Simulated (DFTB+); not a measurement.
DFTB+ input (SCC-DFTB): The folder sk holds the Slater-Koster set scc that CP2K ships.

```
Geometry = xyzFormat {
5

C     -0.02414292     1.12315603     0.01877293
S      0.01525850    -0.70984264    -0.01186463
H     -1.05021111     1.51794223     0.00835545
H      0.46073541     1.53526110     0.91534586
H      0.49019726     1.56534275    -0.84650488
}
Driver = GeometryOptimization {
  Optimizer = Rational {}
  MaxSteps = 500
  OutputPrefix = "geo_end"
  Convergence { GradElem = 1e-5 }
}
Hamiltonian = DFTB {
  SCC = Yes
  SCCTolerance = 1e-8
  MaxSCCIterations = 300
  Charge = -1
  SlaterKosterFiles = Type2FileNames {
    Prefix = "sk/"
    Separator = ""
    Suffix = ".spl"
    LowerCaseTypeName = Yes
  }
  MaxAngularMomentum {
    C = "p"
    H = "s"
    S = "d"
  }
  Filling = Fermi { Temperature [K] = 0 }
}
ParserOptions { ParserVersion = 14 }
```

Output:

```
|===============================================================================
|
|  DFTB+ development version
|
|  Copyright (C) 2006 - 2025  DFTB+ developers group
|
|===============================================================================
|
|  When publishing results obtained with DFTB+, please cite the following
|  reference:
|
|    Recent Developments in DFTB+, a Software Package for Efficient Atomistic
|    Quantum Mechanical Simulations, J. Phys. Chem. A 129, 5373−5390 (2025).
|    [https://doi.org/10.1021/acs.jpca.5c01146]
|
|  You should also cite additional publications crediting the parametrization
|  data you use. Please consult the documentation of the SK-files for the
|  references.
|
|===============================================================================

Reading input file 'dftb_in.hsd'
Parser version: 14

--------------------------------------------------------------------------------
Reading SK-files:
./sk/cc.spl
./sk/cs.spl
./sk/ch.spl
./sk/ss.spl
./sk/sh.spl
./sk/hh.spl
Done.

Processed input in HSD format written to 'dftb_pin.hsd'

Starting initialization...
--------------------------------------------------------------------------------
WARNING!
-> Dipole printed for a charged system : origin dependent quantity
Mode:                        Geometry optimisation relaxation
Self consistent charges:     Yes
SCC-tolerance:                 0.100000E-07
Max. scc iterations:                    300
Shell resolved Hubbard:      No
Spin polarisation:           No
Nr. of up electrons:             7.000000
Nr. of down electrons:           7.000000
Periodic boundaries:         No
Electronic solver:           Relatively robust
Mixer:                       Broyden mixer
Mixing parameter:                  0.200000
Nr. of chrg. vec. in memory:            300
Max. SCC-cycles:                        300
Max. nr. of geometry steps:             500
Electronic temperature:              0.100000E-07 H      0.272114E-06 eV
Initial charges:             Set automatically (system chrg:  -0.100E+01)
Included shells:             C:  s, p
                             S:  s, p, d
                             H:  s
[...]
    4   -0.52887381E+01   -0.63415939E-12    0.19861113E-09

Total Energy:                       -5.2717505729 H         -143.4516 eV
Extrapolated to 0K:                 -5.2717505729 H         -143.4516 eV
Total Mermin free energy:           -5.2717505729 H         -143.4516 eV
Force related energy:               -5.2717505729 H         -143.4516 eV

>> Charges saved for restart in charges.bin

total energy  -5.2717506E+00 H       energy change -3.8857095E-10 H
gradient norm  1.6711040E-05 H/a0    max. gradient  9.1230246E-06 H/a0
step length    2.0826452E-05 a0      max. step      1.2781244E-05 a0

Geometry converged

 Fermi distribution function

Geometry optimization step: 11

********************************************************************************
 iSCC Total electronic   Diff electronic      SCC error
    4   -0.52887381E+01   -0.63415939E-12    0.19861113E-09
********************************************************************************

 Total charge:    -1.00000000

 Atomic gross charges (e)
 Atom           Charge
    1      -0.06361858
    2      -0.84622252
    3      -0.03005351
    4      -0.03005282
    5      -0.03005258

Nr. of electrons (up):     14.00000000
Atom populations (up)
 Atom       Population
    1       4.06361858
    2       6.84622252
    3       1.03005351
    4       1.03005282
    5       1.03005258

l-shell populations (up)
 Atom Sh.   l       Population
    1   1   0       1.27242927
    1   2   1       2.79118930
    2   1   0       1.89812284
    2   2   1       4.93637347
    2   3   2       0.01172621
    3   1   0       1.03005351
    4   1   0       1.03005282
    5   1   0       1.03005258

Orbital populations (up)
 Atom Sh.   l   m       Population  Label
    1   1   0   0       1.27242927  s
    1   2   1  -1       0.97964330  p_y
    1   2   1   0       0.90576606  p_z
    1   2   1   1       0.90577994  p_x
    2   1   0   0       1.89812284  s
    2   2   1  -1       0.97858751  p_y
    2   2   1   0       1.97898485  p_z
    2   2   1   1       1.97880112  p_x
    2   3   2  -2       0.00908309  d_xy
    2   3   2  -1       0.00915561  d_yz
    2   3   2   0      -0.00160593  d_z2
    2   3   2   1       0.00005982  d_xz
    2   3   2   2      -0.00496638  d_x2-y2
    3   1   0   0       1.03005351  s
    4   1   0   0       1.03005282  s
    5   1   0   0       1.03005258  s

Fermi level:                         0.1947848355 H            5.3004 eV
Band energy:                        -1.1765766291 H          -32.0163 eV
TS:                                  0.0000000000 H            0.0000 eV
Band free energy (E-TS):            -1.1765766291 H          -32.0163 eV
Extrapolated E(0K):                 -1.1765766291 H          -32.0163 eV
Input / Output electrons (q):     14.0000000000     14.0000000000

Energy H0:                          -5.4600811329 H         -148.5764 eV
Energy SCC:                          0.1713429926 H            4.6625 eV
Total Electronic energy:            -5.2887381403 H         -143.9139 eV
Repulsive energy:                    0.0169875674 H            0.4623 eV
Total energy:                       -5.2717505729 H         -143.4516 eV
Extrapolated to 0:                  -5.2717505729 H         -143.4516 eV
Total Mermin free energy:           -5.2717505729 H         -143.4516 eV
Force related energy:               -5.2717505729 H         -143.4516 eV

Non-constrained calculation

SCC converged

Full geometry written in geo_end.{xyz|gen}

Warning: dipole moment is not defined absolutely!
Dipole moment:   -0.01629194    0.75791315    0.01267362 au
Dipole moment:   -0.04140998    1.92642323    0.03221313 Debye

Geometry converged
```

The dipole moment of an ion depends on the origin.
